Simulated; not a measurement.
# B₂H (doublet): from Hartree-Fock to the top rungs at distance B1–B2 = 2.092 Å, cc-pVDZ

Aim: climb from Hartree-Fock through coupled cluster and multireference methods for B₂H (doublet) at one geometry and basis, and see what each rung misses.

Program: an electronic-structure code, Gaussian basis. Level of theory: cc-pVDZ, core rule «outside noble gas», up to 2 orbitals frozen. These are calculated values, not measurements.

Plan: UHF; CCSD(T) on ROHF; CCSD(T) on UHF; BCCD(T) on ROHF; CISD; CCSDT(Q) on ROHF; CCSDT(Q) on UHF; CCSDTQ on ROHF; CCSDTQ on UHF; CASSCF and MRCISD+Q, 3 electrons in 3 orbitals; CASSCF and NEVPT2, 3 electrons in 3 orbitals; CASSCF and MRCISD+Q, 7 electrons in 9 orbitals; CASSCF and NEVPT2, 7 electrons in 9 orbitals; Full CI.

4 further runs of the same task are left out: 4 for a known fault of the program.

### 1 The system

The geometry derives from a PBE0/def2-TZVP stationary point (not a proven minimum). One bond is set to the value named and the two fragments are kept rigid.

3 atoms, charge 0, spin multiplicity 2.

Atoms are counted from 1 here; the program's logs count them from 0.

Bond lengths: B1–H3 1.177 Å.

In the tables R marks a restricted open-shell determinant and U an unrestricted one; 'pair' is the active space of 3 electrons in 3 orbitals; 'valence' is the active space of 7 electrons in 9 orbitals; energies count from the table's Hartree-Fock row.

### 2 UHF

in.yaml

```yaml
crystal:
  periodic: [false, false, false]
  atoms:
    - {symbol: B, position_ang: [0.000000, 0.000000, 0.304852]}
    - {symbol: B, position_ang: [0.000000, 0.000000, -1.787148]}
    - {symbol: H, position_ang: [0.000000, 0.000000, 1.482296]}
basis:
  gaussian: {orbitals: cc-pVDZ}
magnetization: {spin_polarized: true, initial_magnetization: 1}
hamiltonian: {xc: hf}
output: {orbitals: {seedname: orbitals}}
```

Launch:

```sh
> dft run in.yaml --threads 1 --pin off --events-out ev --progress --plain --max-ram 4096MiB --backend cpu
```

The program printed:

```text
Functional definition: HF
  name "HF"
  cite "Fock, Z. Phys. 61, 126 (1930) doi:10.1007/BF01340294"
  parent pbe
  exchange = exact_x
  correlation = 0
310 factors; integrals over basis functions are off by at most 8.6e-4 eV
mean field evaluation 1: about -1351.6974 eV, gradient 6.8e0 eV
mean field evaluation 2: about -1351.6976 eV, gradient 6.8e0 eV
mean field evaluation 4: about -1352.4689 eV, gradient 9.8e-1 eV
mean field evaluation 8: about -1352.5749 eV, gradient 2.5e-1 eV
mean field evaluation 16: about -1352.6029 eV, gradient 4.1e-1 eV
mean field evaluation 32: about -1352.2557 eV, gradient 2.7e0 eV
mean field evaluation 64: about -1352.6362 eV, gradient 4.3e-1 eV
mean field evaluation 96: about -1348.7308 eV, gradient 7.6e0 eV
mean field evaluation 128: about -1352.6968 eV, gradient 1.0e0 eV
mean field -1352.76358247 eV, -49.7131447197 hartree, gradient 1.5e-5 eV, S^2 1.304941; 7 other end points of the search recorded, 0 dependent functions left out
reference -1352.76358247 eV, -49.7131447197 hartree; 6, 5 occupied and 27, 28 virtual orbitals, 310 factors
Total energy: -1352.76358247 eV, -49.7131447197 hartree
```

It took 0.39 s on 1 thread of AMD EPYC 7R13, shared host.

From the report: ⟨S²⟩ of the determinant 1.305 (pure doublet: 0.75). The determinant is far from a pure spin state, so its energy mixes those of several spin states (harmless only where they are near-degenerate, as at dissociation).

### 3 CCSD(T) on ROHF

in.yaml, as its differences from that of step 2:

```diff
@@ -8,4 +8,3 @@
   gaussian: {orbitals: cc-pVDZ}
-magnetization: {spin_polarized: true, initial_magnetization: 1}
-hamiltonian: {xc: hf}
-output: {orbitals: {seedname: orbitals}}
+magnetization: {spin_polarized: false, initial_magnetization: 1}
+correlation: {method: ccsd_t, electrons: outside_noble_gas}
```

The command is unchanged.

The program printed, shortened:

```text
Functional definition: HF
  name "HF"
  cite "Fock, Z. Phys. 61, 126 (1930) doi:10.1007/BF01340294"
  parent pbe
[...]
310 factors; integrals over basis functions are off by at most 8.6e-4 eV
[...]
mean field -1352.47694319 eV, -49.7026109204 hartree, gradient 3.8e-6 eV, S^2 0.750000; 10 other end points of the search recorded, 0 dependent functions left out
[...]
determinant -1352.47694319 eV, -49.7026109204 hartree, with singles and doubles -1356.80895303 eV, -49.8618093459 hartree
determinant -1350.35320296 eV, -49.6245649064 hartree, with singles and doubles -1355.29329262 eV, -49.8061098529 hartree
determinant -1349.20181277 eV, -49.5822520973 hartree, with singles and doubles -1353.92965347 eV, -49.7559970386 hartree
determinant -1347.36630076 eV, -49.5147982752 hartree, with singles and doubles -1352.80324543 eV, -49.7146023066 hartree
determinant -1352.44817926 eV, -49.7015538656 hartree, with singles and doubles -1356.80988648 eV, -49.8618436494 hartree
determinant -1352.44817926 eV, -49.7015538656 hartree, with singles and doubles -1356.80952538 eV, -49.8618303793 hartree
determinant -1352.47694319 eV, -49.7026109204 hartree, with singles and doubles -1356.80851959 eV, -49.8617934172 hartree
unrestricted determinant -1352.76358247 eV, -49.7131447197 hartree, S^2 1.3049
2 core orbitals not correlated: weight in the atoms' cores, before any rotation towards them, 1.000 or more for the frozen orbitals, at most 0.000 for the correlated occupied ones
reference -1352.47694319 eV, -49.7026109204 hartree; 4, 3 occupied and 27, 28 virtual orbitals, 310 factors
second order -3.16976111 eV of doubles, -0.04450073 eV of singles
cycle   1  -4.33157161 eV  change    4.8e-6 eV  update   3.2e-6
perturbative correction -0.15355813 eV, -0.0056431572 hartree
Total energy: -1356.96207293 eV, -49.8674363981 hartree
```

Wall time 1.9 s (1 thread of AMD EPYC 7R13, shared host).

From the report: correlation -4.4851 eV; T1 0.032; largest double amplitude 0.08.

### 4 CCSD(T) on UHF

in.yaml, as its differences from that of step 3:

```diff
@@ -8,3 +8,3 @@
   gaussian: {orbitals: cc-pVDZ}
-magnetization: {spin_polarized: false, initial_magnetization: 1}
+magnetization: {spin_polarized: true, initial_magnetization: 1}
 correlation: {method: ccsd_t, electrons: outside_noble_gas}
```

Same command.

The program printed, shortened:

```text
Functional definition: HF
  name "HF"
  cite "Fock, Z. Phys. 61, 126 (1930) doi:10.1007/BF01340294"
  parent pbe
[...]
310 factors; integrals over basis functions are off by at most 8.6e-4 eV
[...]
mean field -1352.76358247 eV, -49.7131447197 hartree, gradient 6.3e-6 eV, S^2 1.304941; 26 other end points of the search recorded, 0 dependent functions left out
determinant -1352.76358247 eV, -49.7131447197 hartree, with singles and doubles -1356.71965169 eV, -49.8585275821 hartree
determinant -1351.94460605 eV, -49.6830478913 hartree, with singles and doubles -1355.64538734 eV, -49.8190490951 hartree
determinant -1351.87959599 eV, -49.6806588157 hartree, with singles and doubles -1355.86304746 eV, -49.8270479572 hartree
determinant -1351.72764292 eV, -49.6750746433 hartree, with singles and doubles -1355.62265596 eV, -49.8182137324 hartree
[...]
determinant -1349.49848136 eV, -49.5931544672 hartree, with singles and doubles -1353.88036277 eV, -49.7541856386 hartree
determinant -1349.26490639 eV, -49.5845707451 hartree, with singles and doubles -1353.93092254 eV, -49.7560436761 hartree
determinant -1352.60872010 eV, -49.7074536325 hartree, with singles and doubles -1356.78535422 eV, -49.8609421055 hartree
determinant -1352.57897157 eV, -49.7063603941 hartree, with singles and doubles -1356.81212403 eV, -49.8619258778 hartree
2 core orbitals not correlated: weight in the atoms' cores, before any rotation towards them, 1.000 or more for the frozen orbitals, at most 0.000 for the correlated occupied ones
reference -1352.76358247 eV, -49.7131447197 hartree; 4, 3 occupied and 27, 28 virtual orbitals, 310 factors
second order -2.75950863 eV of doubles, -0.00000000 eV of singles
cycle   1  -3.96045547 eV  change   -4.4e-3 eV  update   1.2e-2
[...]
cycle  18  -4.03301367 eV  change    5.2e-6 eV  update   2.9e-6
perturbative correction -0.15375786 eV, -0.0056504971 hartree
Total energy: -1356.95035400 eV, -49.8670057354 hartree
```

It took 2.9 s on 1 thread of AMD EPYC 7R13, shared host.

From the report: ⟨S²⟩ of the determinant 1.305 (pure doublet: 0.75); correlation -4.1868 eV; T1 0.121; largest double amplitude 0.08. The determinant is far from a pure spin state, so its energy mixes those of several spin states (harmless only where they are near-degenerate, as at dissociation).

### 5 BCCD(T) on ROHF

in.yaml, as its differences from that of step 4:

```diff
@@ -8,3 +8,3 @@
   gaussian: {orbitals: cc-pVDZ}
-magnetization: {spin_polarized: true, initial_magnetization: 1}
-correlation: {method: ccsd_t, electrons: outside_noble_gas}
+magnetization: {spin_polarized: false, initial_magnetization: 1}
+correlation: {method: bccd_t, electrons: outside_noble_gas}
```

Launched as before.

The program printed, shortened:

```text
Functional definition: HF
  name "HF"
  cite "Fock, Z. Phys. 61, 126 (1930) doi:10.1007/BF01340294"
  parent pbe
[...]
310 factors; integrals over basis functions are off by at most 8.6e-4 eV
[...]
mean field -1352.47694319 eV, -49.7026109204 hartree, gradient 3.8e-6 eV, S^2 0.750000; 10 other end points of the search recorded, 0 dependent functions left out
[...]
determinant -1352.47694319 eV, -49.7026109204 hartree, with singles and doubles -1356.80895303 eV, -49.8618093459 hartree
determinant -1350.35320296 eV, -49.6245649064 hartree, with singles and doubles -1355.29329262 eV, -49.8061098529 hartree
determinant -1349.20181277 eV, -49.5822520973 hartree, with singles and doubles -1353.92965347 eV, -49.7559970386 hartree
determinant -1347.36630076 eV, -49.5147982752 hartree, with singles and doubles -1352.80324543 eV, -49.7146023066 hartree
determinant -1352.44817926 eV, -49.7015538656 hartree, with singles and doubles -1356.80988648 eV, -49.8618436494 hartree
determinant -1352.44817926 eV, -49.7015538656 hartree, with singles and doubles -1356.80952538 eV, -49.8618303793 hartree
determinant -1352.47694319 eV, -49.7026109204 hartree, with singles and doubles -1356.80851959 eV, -49.8617934172 hartree
unrestricted determinant -1352.76358247 eV, -49.7131447197 hartree, S^2 1.3049
2 core orbitals not correlated: weight in the atoms' cores, before any rotation towards them, 1.000 or more for the frozen orbitals, at most 0.000 for the correlated occupied ones
reference -1352.47694319 eV, -49.7026109204 hartree; 4, 3 occupied and 27, 28 virtual orbitals, 310 factors
second order -3.16976111 eV of doubles, -0.04450073 eV of singles
cycle   1  -4.33075998 eV  change    8.2e-4 eV  update   8.8e-3
[...]
cycle  10  -4.32548959 eV  change   -4.4e-6 eV  update   8.4e-6
perturbative correction -0.16280342 eV, -0.0059829155 hartree
Total energy: -1356.96523620 eV, -49.8675526463 hartree
```

Run time: 1.8 s. Hardware: 1 thread of AMD EPYC 7R13, shared host.

From the report: correlation -4.4883 eV; largest double amplitude 0.07.

### 6 CISD

in.yaml, as its differences from that of step 5:

```diff
@@ -9,2 +9,2 @@
 magnetization: {spin_polarized: false, initial_magnetization: 1}
-correlation: {method: bccd_t, electrons: outside_noble_gas}
+correlation: {active_space: {ras: {orbitals: [3, 1, 27], electrons: 7, max_holes: 2, max_particles: 2}, fixed_orbitals: true}}
```

Launched as before.

The program printed:

```text
Functional definition: HF
  name "HF"
  cite "Fock, Z. Phys. 61, 126 (1930) doi:10.1007/BF01340294"
  parent pbe
  exchange = exact_x
  correlation = 0
310 factors; integrals over basis functions are off by at most 8.6e-4 eV
mean field evaluation 1: about -1351.6881 eV, gradient 8.9e0 eV
mean field evaluation 2: about -1351.6882 eV, gradient 8.9e0 eV
mean field evaluation 4: about -1352.4106 eV, gradient 1.4e0 eV
mean field evaluation 8: about -1352.4760 eV, gradient 2.1e-1 eV
mean field evaluation 16: about -1346.9600 eV, gradient 3.8e0 eV
mean field evaluation 32: about -1347.3663 eV, gradient 1.7e-4 eV
mean field evaluation 64: about -1349.4276 eV, gradient 5.3e0 eV
mean field evaluation 96: about -1350.3534 eV, gradient 4.1e-3 eV
mean field -1352.47694319 eV, -49.7026109204 hartree, gradient 3.8e-6 eV, S^2 0.750000; 9 other end points of the search recorded, 0 dependent functions left out
reference -1352.47694319 eV, -49.7026109204 hartree; 6, 5 occupied and 27, 28 virtual orbitals, 310 factors
state -1356.52082106 eV, -49.8512206912 hartree
Total energy: -1356.52082106 eV, -49.8512206912 hartree
```

Wall time 0.81 s (1 thread of AMD EPYC 7R13, shared host).

From the report: 5,302 determinants.

### 7 CCSDT(Q) on ROHF

in.yaml, as its differences from that of step 6:

```diff
@@ -9,2 +9,2 @@
 magnetization: {spin_polarized: false, initial_magnetization: 1}
-correlation: {active_space: {ras: {orbitals: [3, 1, 27], electrons: 7, max_holes: 2, max_particles: 2}, fixed_orbitals: true}}
+correlation: {method: ccsdt_q, electrons: outside_noble_gas}
```

Launched as before.

The program printed, shortened:

```text
Functional definition: HF
  name "HF"
  cite "Fock, Z. Phys. 61, 126 (1930) doi:10.1007/BF01340294"
  parent pbe
[...]
578 factors; integrals over basis functions are off by at most 1.1e-7 eV
[...]
mean field -1352.47694442 eV, -49.7026109656 hartree, gradient 3.8e-6 eV, S^2 0.750000; 10 other end points of the search recorded, 0 dependent functions left out
[...]
determinant -1352.47694442 eV, -49.7026109656 hartree, with singles and doubles -1356.80895162 eV, -49.8618092938 hartree
determinant -1350.35320125 eV, -49.6245648436 hartree, with singles and doubles -1355.29329270 eV, -49.8061098558 hartree
determinant -1349.20180985 eV, -49.5822519902 hartree, with singles and doubles -1353.92965918 eV, -49.7559972484 hartree
determinant -1347.36630854 eV, -49.5147985613 hartree, with singles and doubles -1352.80313636 eV, -49.7145982985 hartree
determinant -1352.44818034 eV, -49.7015539051 hartree, with singles and doubles -1356.80988485 eV, -49.8618435896 hartree
determinant -1352.44818034 eV, -49.7015539051 hartree, with singles and doubles -1356.80952330 eV, -49.8618303027 hartree
determinant -1352.47694442 eV, -49.7026109656 hartree, with singles and doubles -1356.80851791 eV, -49.8617933552 hartree
unrestricted determinant -1352.76358587 eV, -49.7131448448 hartree, S^2 1.3049
2 core orbitals not correlated: weight in the atoms' cores, before any rotation towards them, 1.000 or more for the frozen orbitals, at most 0.000 for the correlated occupied ones
reference -1352.47694442 eV, -49.7026109656 hartree; 4, 3 occupied and 27, 28 virtual orbitals, 578 factors
second order -3.16977116 eV of doubles, -0.04450077 eV of singles
cycle   1  -3.92317645 eV  change   -7.1e-1 eV  update   9.1e-2
[...]
cycle  21  -4.54123678 eV  change    2.0e-7 eV  update   4.7e-7
perturbative correction -0.00928690 eV, -0.0003412874 hartree
Total energy: -1357.02746810 eV, -49.8698396264 hartree
```

Wall time 5.5 s (1 thread of AMD EPYC 7R13, shared host).

From the report: correlation -4.5505 eV; T1 0.037; largest double amplitude 0.09.

### 8 CCSDT(Q) on UHF

in.yaml, as its differences from that of step 7:

```diff
@@ -8,3 +8,3 @@
   gaussian: {orbitals: cc-pVDZ}
-magnetization: {spin_polarized: false, initial_magnetization: 1}
+magnetization: {spin_polarized: true, initial_magnetization: 1}
 correlation: {method: ccsdt_q, electrons: outside_noble_gas}
```

The command is unchanged.

The program printed, shortened:

```text
Functional definition: HF
  name "HF"
  cite "Fock, Z. Phys. 61, 126 (1930) doi:10.1007/BF01340294"
  parent pbe
[...]
578 factors; integrals over basis functions are off by at most 1.1e-7 eV
[...]
mean field -1352.76358587 eV, -49.7131448448 hartree, gradient 7.0e-6 eV, S^2 1.304943; 26 other end points of the search recorded, 0 dependent functions left out
determinant -1352.76358587 eV, -49.7131448448 hartree, with singles and doubles -1356.71964910 eV, -49.8585274868 hartree
determinant -1351.94461099 eV, -49.6830480728 hartree, with singles and doubles -1355.64538954 eV, -49.8190491761 hartree
determinant -1351.87960103 eV, -49.6806590008 hartree, with singles and doubles -1355.86305046 eV, -49.8270480673 hartree
determinant -1351.72764916 eV, -49.6750748726 hartree, with singles and doubles -1355.62266073 eV, -49.8182139078 hartree
[...]
determinant -1349.49847951 eV, -49.5931543989 hartree, with singles and doubles -1353.88036058 eV, -49.7541855584 hartree
determinant -1349.26490369 eV, -49.5845706460 hartree, with singles and doubles -1353.93092066 eV, -49.7560436070 hartree
determinant -1352.60872215 eV, -49.7074537079 hartree, with singles and doubles -1356.78535104 eV, -49.8609419884 hartree
determinant -1352.57897296 eV, -49.7063604455 hartree, with singles and doubles -1356.81212319 eV, -49.8619258470 hartree
2 core orbitals not correlated: weight in the atoms' cores, before any rotation towards them, 1.000 or more for the frozen orbitals, at most 0.000 for the correlated occupied ones
reference -1352.76358587 eV, -49.7131448448 hartree; 4, 3 occupied and 27, 28 virtual orbitals, 578 factors
second order -2.75951531 eV of doubles, -0.00000000 eV of singles
cycle   1  -3.39079734 eV  change   -6.3e-1 eV  update   9.0e-2
[...]
cycle  60  -4.25206706 eV  change   -2.3e-7 eV  update   1.3e-7
perturbative correction -0.01149416 eV, -0.0004224026 hartree
Total energy: -1357.02714709 eV, -49.8698278296 hartree
```

Wall time 11 s (1 thread of AMD EPYC 7R13, shared host).

From the report: ⟨S²⟩ of the determinant 1.305 (pure doublet: 0.75); correlation -4.2636 eV; T1 0.136; largest double amplitude 0.11. The determinant is far from a pure spin state, so its energy mixes those of several spin states (harmless only where they are near-degenerate, as at dissociation).

### 9 CCSDTQ on ROHF

in.yaml, as its differences from that of step 8:

```diff
@@ -8,3 +8,3 @@
   gaussian: {orbitals: cc-pVDZ}
-magnetization: {spin_polarized: true, initial_magnetization: 1}
-correlation: {method: ccsdt_q, electrons: outside_noble_gas}
+magnetization: {spin_polarized: false, initial_magnetization: 1}
+correlation: {method: ccsdtq, electrons: outside_noble_gas}
```

Launch:

```sh
> dft run in.yaml --threads 2 --pin off --events-out ev --progress --plain --max-ram 24576MiB --backend cuda --devices 0, --max-vram 18GiB
```

The program printed, shortened:

```text
Functional definition: HF
  name "HF"
  cite "Fock, Z. Phys. 61, 126 (1930) doi:10.1007/BF01340294"
  parent pbe
[...]
578 factors; integrals over basis functions are off by at most 1.1e-7 eV
[...]
mean field -1352.47694442 eV, -49.7026109656 hartree, gradient 3.8e-6 eV, S^2 0.750000; 10 other end points of the search recorded, 0 dependent functions left out
[...]
determinant -1352.47694442 eV, -49.7026109656 hartree, with singles and doubles -1356.80895042 eV, -49.8618092497 hartree
determinant -1350.35320125 eV, -49.6245648436 hartree, with singles and doubles -1355.29329185 eV, -49.8061098246 hartree
determinant -1349.20180985 eV, -49.5822519901 hartree, with singles and doubles -1353.92964886 eV, -49.7559968692 hartree
determinant -1347.36630854 eV, -49.5147985613 hartree, with singles and doubles -1352.80329654 eV, -49.7146041849 hartree
determinant -1352.44818036 eV, -49.7015539058 hartree, with singles and doubles -1356.80988378 eV, -49.8618435501 hartree
determinant -1352.44818036 eV, -49.7015539058 hartree, with singles and doubles -1356.80952253 eV, -49.8618302743 hartree
determinant -1352.47694442 eV, -49.7026109656 hartree, with singles and doubles -1356.80851674 eV, -49.8617933123 hartree
unrestricted determinant -1352.76358587 eV, -49.7131448448 hartree, S^2 1.3049
2 core orbitals not correlated: weight in the atoms' cores, before any rotation towards them, 1.000 or more for the frozen orbitals, at most 0.000 for the correlated occupied ones
reference -1352.47694442 eV, -49.7026109656 hartree; 4, 3 occupied and 27, 28 virtual orbitals, 578 factors
second order -3.16977116 eV of doubles, -0.04450077 eV of singles
cycle   1  -3.92317793 eV  change   -7.1e-1 eV  update   9.1e-2
[...]
cycle  23  -4.55279860 eV  change    3.5e-7 eV  update   8.4e-7
Total energy: -1357.02974302 eV, -49.8699232281 hartree
```

Wall time 19 s (1 × H100 (card shared with other runs) with 2 threads of AMD EPYC 7R13, shared host); peak host memory 0.83 GiB.

From the report: correlation -4.5528 eV; T1 0.037; largest double amplitude 0.10.

### 10 CCSDTQ on UHF

in.yaml, as its differences from that of step 9:

```diff
@@ -8,3 +8,3 @@
   gaussian: {orbitals: cc-pVDZ}
-magnetization: {spin_polarized: false, initial_magnetization: 1}
+magnetization: {spin_polarized: true, initial_magnetization: 1}
 correlation: {method: ccsdtq, electrons: outside_noble_gas}
```

Launched as before.

The program printed, shortened:

```text
Functional definition: HF
  name "HF"
  cite "Fock, Z. Phys. 61, 126 (1930) doi:10.1007/BF01340294"
  parent pbe
[...]
578 factors; integrals over basis functions are off by at most 1.1e-7 eV
[...]
mean field -1352.76358587 eV, -49.7131448448 hartree, gradient 6.2e-6 eV, S^2 1.304943; 26 other end points of the search recorded, 0 dependent functions left out
determinant -1352.76358587 eV, -49.7131448448 hartree, with singles and doubles -1356.71964545 eV, -49.8585273526 hartree
determinant -1351.94461099 eV, -49.6830480728 hartree, with singles and doubles -1355.64538793 eV, -49.8190491168 hartree
determinant -1351.87960103 eV, -49.6806590008 hartree, with singles and doubles -1355.86304201 eV, -49.8270477567 hartree
determinant -1351.72764916 eV, -49.6750748726 hartree, with singles and doubles -1355.62265749 eV, -49.8182137887 hartree
[...]
determinant -1349.49847951 eV, -49.5931543989 hartree, with singles and doubles -1353.88036138 eV, -49.7541855878 hartree
determinant -1349.26490369 eV, -49.5845706460 hartree, with singles and doubles -1353.93091936 eV, -49.7560435590 hartree
determinant -1352.60872215 eV, -49.7074537079 hartree, with singles and doubles -1356.78534778 eV, -49.8609418686 hartree
determinant -1352.57897296 eV, -49.7063604455 hartree, with singles and doubles -1356.81212198 eV, -49.8619258024 hartree
2 core orbitals not correlated: weight in the atoms' cores, before any rotation towards them, 1.000 or more for the frozen orbitals, at most 0.000 for the correlated occupied ones
reference -1352.76358587 eV, -49.7131448448 hartree; 4, 3 occupied and 27, 28 virtual orbitals, 578 factors
second order -2.75951534 eV of doubles, -0.00000000 eV of singles
cycle   1  -3.39079855 eV  change   -6.3e-1 eV  update   9.0e-2
[...]
cycle  16  -4.26563909 eV  change   -1.5e-7 eV  update   1.3e-7
Total energy: -1357.02922496 eV, -49.8699041898 hartree
```

Wall time 43 s (1 × H100 (card shared with other runs) with 2 threads of AMD EPYC 7R13, shared host); peak host memory 0.87 GiB.

From the report: ⟨S²⟩ of the determinant 1.305 (pure doublet: 0.75); correlation -4.2656 eV; T1 0.140; largest double amplitude 0.11. The determinant is far from a pure spin state, so its energy mixes those of several spin states (harmless only where they are near-degenerate, as at dissociation).

(Continued in part 2 of 2.)
